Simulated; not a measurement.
System: chalcopyrite AgAlS2. Method: PBEsol (plane waves, PAW).

Run with plane-wave cutoff 520 eV, 8×8×8 k mesh, Fermi–Dirac smearing 0.01 eV, no spin polarisation, scalar-relativistic PAW data made under PBE.

Cell (relaxed at this level):

Space group I-42d (No. 122); a = b = 5.6271 Å, c = 10.4483 Å, α = β = γ = 90.00°

```csv
atom,site,symmetry,x,y,z
Al,4b,-4..,0.0000,0.0000,0.5000
Ag,4a,-4..,0.0000,0.0000,0.0000
S,8d,.2.,0.2873,0.2500,0.1250
```
(The calculation used a cell of 8 atoms; values per cell refer to that cell.)

**Question.** Estimate the band gap and bulk modulus B0 that the calculation returns.

**Answer.** 
- band gap = 1.82 eV (on the SCF k mesh)
- bulk modulus B0 = 74.7 GPa

Measured, for comparison: band gap 3.6 eV (temperature not stated, not corrected to a static lattice, direct or pseudo-direct at Γ; as tabulated in Ghosh et al. (2024), arXiv:2401.16805).

Note: the bulk modulus is −V dP/dV from two relaxed cells at ±2 % in volume.

Spin–orbit coupling is not included.

Static lattice: no zero-point or thermal effects.
